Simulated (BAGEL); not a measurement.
# C3H4O (SMILES O=C1CC1) at HF/6-311+G(d,p) (density fitting with cc-pvqz-jkfit)

What is the vertical ionisation energy of C3H4O at HF/6-311+G** (density fitting with cc-pvqz-jkfit)? 

The results are computed with BAGEL 1.2.2.

2 further runs of the same task are left out: 2 set aside as unsound or not needed.

**What was measured.**

NIST CCCBDB quotes, for the gas: dipole moment 2.67 D.

How close the calculation comes is told below.

## 1. Starting point

C3H4O: 8 atoms, total charge 0, spin state singlet. As SMILES, `O=C1CC1`. Geometry: relaxed at PBE0-D4/def2-TZVP.

Bond lengths: O1–C2 1.191 Å, C2–C3 1.461 Å, C2–C4 1.461 Å, C3–C4 1.559 Å, C3–H5 1.085 Å, C3–H6 1.085 Å, C4–H7 1.085 Å, C4–H8 1.085 Å. Some angles: O1–C2–C3 147.8°, O1–C2–C4 147.8°, C3–C2–C4 64.5°, C2–C3–C4 57.8°, C2–C4–C3 57.8°, C2–C3–H5 118.8°, C2–C3–H6 118.8°, C4–C3–H5 117.6°, C4–C3–H6 117.6°, C2–C4–H7 118.8°.

## 2. A single-point energy at HF/6-311+G(d,p) (density fitting with cc-pvqz-jkfit)

Input file input.json:

```json
{ "bagel": [

{
  "title": "molecule",
  "basis": "6-311+gss.json",
  "df_basis": "cc-pvqz-jkfit",
  "angstrom": "true",
  "geometry": [
    { "atom": "O", "xyz": [   -1.866360,    0.508710,    0.864370 ] },
    { "atom": "C", "xyz": [   -0.817550,    0.222830,    0.378650 ] },
    { "atom": "C", "xyz": [    0.531030,    0.648400,    0.010540 ] },
    { "atom": "C", "xyz": [    0.011210,   -0.796200,   -0.261680 ] },
    { "atom": "H", "xyz": [    0.656030,    1.307070,   -0.842670 ] },
    { "atom": "H", "xyz": [    1.269970,    0.777560,    0.794590 ] },
    { "atom": "H", "xyz": [   -0.199200,   -1.069440,   -1.290510 ] },
    { "atom": "H", "xyz": [    0.414850,   -1.598930,    0.346710 ] }
  ]
},
{ "title": "hf" },
{ "title": "print", "file": "orbitals.molden", "orbitals": "true" }

]}
```

The basis set 6-311+G** is read from a file made from the Basis Set Exchange's data (not shown).

The run is started by

```
$ BAGEL_NUM_THREADS=1 BAGEL input.json > input.out
```

Standard output:

```text
* using 1 threads per process

  ===============================================================
  ===============================================================

  *** Geometry ***

  { "atom" : "O", "xyz" : [     -3.526909,      0.961323,      1.633423 ] },
  { "atom" : "C", "xyz" : [     -1.544946,      0.421088,      0.715545 ] },
  { "atom" : "C", "xyz" : [      1.003501,      1.225298,      0.019918 ] },
  { "atom" : "C", "xyz" : [      0.021184,     -1.504600,     -0.494504 ] },
  { "atom" : "H", "xyz" : [      1.239717,      2.470004,     -1.592416 ] },
  { "atom" : "H", "xyz" : [      2.399895,      1.469375,      1.501557 ] },
  { "atom" : "H", "xyz" : [     -0.376433,     -2.020949,     -2.438710 ] },
  { "atom" : "H", "xyz" : [      0.783953,     -3.021540,      0.655187 ] },

  Number of auxiliary basis functions:      628

  Since a DF basis is specified, we compute 2- and 3-index integrals:
    o Being stored without compression. Storage requirement is 0.063 GB

  Number of basis functions:      112
  Number of electrons      :       30

    * METHOD: MOLECULE                             0.38

  *** RHF ***

  === Nuclear Repulsion ===
   109.3227153281

      * DIIS with orbital gradients will be used.

  === RHF iteration (6-311+gss.json) ===
      0       -190.49211370          0.02521927           0.09
      1       -190.70396481          0.01442057           0.09
      2       -190.77249288          0.00293530           0.09
      3       -190.77591665          0.00157986           0.08
      4       -190.77694102          0.00025385           0.09
      5       -190.77703445          0.00010555           0.09
      6       -190.77704793          0.00004241           0.09
      7       -190.77704963          0.00001022           0.09
      8       -190.77704973          0.00000184           0.09
      9       -190.77704974          0.00000064           0.09
     10       -190.77704974          0.00000037           0.09
     11       -190.77704974          0.00000006           0.09
     12       -190.77704974          0.00000003           0.09
     13       -190.77704974          0.00000001           0.09
     14       -190.77704974          0.00000000           0.09
    * SCF iteration converged.

    * Permanent dipole moment:
           (   -1.195814,     0.325946,     0.553812) a.u.

    * METHOD: HF                                   1.55

    * METHOD: PRINT                                0.02

  ===============================================================
```

Wall time 2.1 s (1 thread of Arm Neoverse V2, shared host); peak memory 0.17 GiB.

## 3. The doublet cation

Input file calc.json:

```json
{ "bagel": [

{
  "title": "molecule",
  "basis": "6-311+gss.json",
  "df_basis": "cc-pvqz-jkfit",
  "angstrom": true,
  "geometry": [
    { "atom": "O", "xyz": [   -1.866360,    0.508710,    0.864370 ] },
    { "atom": "C", "xyz": [   -0.817550,    0.222830,    0.378650 ] },
    { "atom": "C", "xyz": [    0.531030,    0.648400,    0.010540 ] },
    { "atom": "C", "xyz": [    0.011210,   -0.796200,   -0.261680 ] },
    { "atom": "H", "xyz": [    0.656030,    1.307070,   -0.842670 ] },
    { "atom": "H", "xyz": [    1.269970,    0.777560,    0.794590 ] },
    { "atom": "H", "xyz": [   -0.199200,   -1.069440,   -1.290510 ] },
    { "atom": "H", "xyz": [    0.414850,   -1.598930,    0.346710 ] }
  ]
},
{ "title": "uhf", "charge": 1, "nopen": 1 },
{ "title": "print", "file": "orbitals.molden", "orbitals": true }

]}
```

The basis set 6-311+G** is read from a file made from the Basis Set Exchange's data (not shown).

The run is started by

```
$ BAGEL_NUM_THREADS=1 BAGEL calc.json > calc.out
```

Standard output:

```text
* using 1 threads per process

  ===============================================================
  ===============================================================

  *** Geometry ***

  { "atom" : "O", "xyz" : [     -3.526909,      0.961323,      1.633423 ] },
  { "atom" : "C", "xyz" : [     -1.544946,      0.421088,      0.715545 ] },
  { "atom" : "C", "xyz" : [      1.003501,      1.225298,      0.019918 ] },
  { "atom" : "C", "xyz" : [      0.021184,     -1.504600,     -0.494504 ] },
  { "atom" : "H", "xyz" : [      1.239717,      2.470004,     -1.592416 ] },
  { "atom" : "H", "xyz" : [      2.399895,      1.469375,      1.501557 ] },
  { "atom" : "H", "xyz" : [     -0.376433,     -2.020949,     -2.438710 ] },
  { "atom" : "H", "xyz" : [      0.783953,     -3.021540,      0.655187 ] },

  Number of auxiliary basis functions:      628

  Since a DF basis is specified, we compute 2- and 3-index integrals:
    o Being stored without compression. Storage requirement is 0.063 GB

  Number of basis functions:      112
  Number of electrons      :       30

    * METHOD: MOLECULE                             0.39

  *** Open-shell HF ***

  === Nuclear Repulsion ===
   109.3227153281

      * DIIS with orbital gradients will be used.

  === UHF iteration (6-311+gss.json) ===
      0       -190.24791760          0.03913343           0.17
      1       -190.37619306          0.02803765           0.18
      2       -190.39623127          0.02438140           0.18
      3       -190.45037342          0.00315633           0.18
      4       -190.45458632          0.00211014           0.18
      5       -190.45866111          0.00179276           0.19
      6       -190.46465046          0.00064290           0.19
      7       -190.46497797          0.00016642           0.20
      8       -190.46501165          0.00005829           0.20
      9       -190.46501869          0.00002077           0.19
     10       -190.46502182          0.00000770           0.18
     11       -190.46502291          0.00000530           0.19
     12       -190.46502395          0.00000468           0.19
     13       -190.46502455          0.00000260           0.18
     14       -190.46502488          0.00000155           0.18
     15       -190.46502501          0.00000086           0.19
     16       -190.46502505          0.00000073           0.19
     17       -190.46502508          0.00000026           0.19
     18       -190.46502507          0.00000011           0.19
     19       -190.46502508          0.00000005           0.19
     20       -190.46502508          0.00000004           0.19
     21       -190.46502508          0.00000001           0.19
     22       -190.46502508          0.00000000           0.19
    * SCF iteration converged.

    * S^2 (UHF) is 0.7935

    * Permanent dipole moment:
           (   -0.716896,     0.195405,     0.332005) a.u.

    * METHOD: UHF                                  4.52

    * METHOD: PRINT                                0.02

  ===============================================================
```

It took 5.1 s on 1 thread of Arm Neoverse V2, shared host; peak memory 0.17 GiB.

## 4. Outcome

At HF/6-311+G** (density fitting with cc-pvqz-jkfit):

| quantity | value |
| --- | --- |
| singlet C3H4O: total energy | -190.77705 Eh |
| singlet C3H4O: dipole moment | 3.45 D |
| singlet C3H4O: HOMO energy | -10.62 eV |
| singlet C3H4O: LUMO energy | 1.83 eV |
| singlet C3H4O: HOMO–LUMO gap | 12.45 eV |
| doublet cation: total energy | -190.46503 Eh |
| doublet cation: ⟨S²⟩ | 0.793 |
| vertical ionisation energy (to the doublet cation) | 8.491 eV |

In words: Removing an electron at fixed nuclei costs 8.49 eV (819 kJ/mol). The negative HOMO energy of the first species, 10.62 eV, lies 2.13 eV above that difference. At HF/6-311+G**: The measured dipole moment is 2.67 D (NIST CCCBDB); the computed value is 0.78 D (29 %) too high.
